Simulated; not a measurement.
In DFT-r²SCAN+D4 with PAW potentials, PbO in the tetragonal phase (P4/nmm; Pb on 2c, O on 2a) relaxes to a = 3.984 Å, c = 5.120 Å. O has 4 nearest neighbours from 2.32 Å (tetrahedral). Its formation energy from the elements is -1.24 eV/atom, with no fitted shifts.

It is gapped at this level: 1.64 eV (indirect). The valence maximum lies on the M–Γ line, 91 % of the way from M and the conduction minimum at M. HSE06 on the same cell gives 2.01 eV. Gap from r²SCAN+D4 with spin–orbit coupling: 1.59 eV.

An equation-of-state fit gives a bulk modulus of 19.3 GPa. The relaxed-ion elastic constants in GPa are C11 = 72.0, C12 = 70.9, C13 = 15.5, C33 = 19.7, C44 = 17.8, C66 = 62.8. Perturbation theory gives ε∞ = 6.02 (xx = yy), 5.54 (zz). Letting the ions move raises it to ε0 = 19.2 (xx = yy), 8.09 (zz). Born charges are Pb +2.87, O -2.87 e. Without the LO–TO term the highest mode at Γ lies at 417 cm⁻¹. Bader charges are Pb +1.23, O -1.23 e.

Measured, for comparison: gap (eV) 2.03 [optical gap; temperature not stated; as given in Jiangang He, Cesare Franchini, Journal of Physics Condensed Matter (2017), arXiv:1706.08159] against 1.64 (1.59 with spin–orbit coupling); HSE06 2.01; a (Å) 3.975 [room temperature; as given in P. Canepa, P. Ugliengo, M. Alfredsson, The Journal of Physical Chemistry C (2012), arXiv:1204.2842] against 3.984; c (Å) 5.023 [room temperature; as given in P. Canepa, P. Ugliengo, M. Alfredsson, The Journal of Physical Chemistry C (2012), arXiv:1204.2842] against 5.120. The calculation is for a static lattice.

Symmetry was held in the r²SCAN+D4 relaxation; of distortions, only those at the zone centre were tested. The references are the lowest solids computed at this level, not always the standard phases (solids in place of the gases). Spin–orbit coupling is left out wherever it is not named.

Potentials: the later of the program's two PAW sets.
